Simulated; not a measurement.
With DFT-r²SCAN with PAW potentials, VSi2 in the hexagonal phase (P6_422; V on 3c, Si on 6i) relaxes to a = 4.530 Å, c = 6.326 Å. Against the elements it lies at -0.46 eV/atom, with no fitted shifts.

Electronic character: metallic (no gap). The magnetic state found is non-magnetic (starting moments vanished).

An equation-of-state fit gives a bulk modulus of 187 GPa. Bader charges are V +0.89, Si -0.44 e.

Measured, for comparison: ΔH_f (eV/atom) -0.42 [room temperature; 298 K; as given in Amanda Wang, Ryan Kingsbury, Matthew McDermott et al., Scientific Reports (2021), doi:10.1038/s41598-021-94550-5] against -0.46. The calculation is for a static lattice.

The workflow started from a Materials Project entry (that database holds measured and hypothetical structures alike); the Crystallography Open Database files this formula in space group No. 181, but the cells were not matched. Whether it is the stable phase at ambient conditions was not checked. Symmetry was held in the r²SCAN relaxation; whether a distortion lowers the energy is not shown. The workflow began spin-polarised and lost its moments. The references are the lowest solids computed at this level, not always the standard phases.

Potentials: the later of the program's two PAW sets.
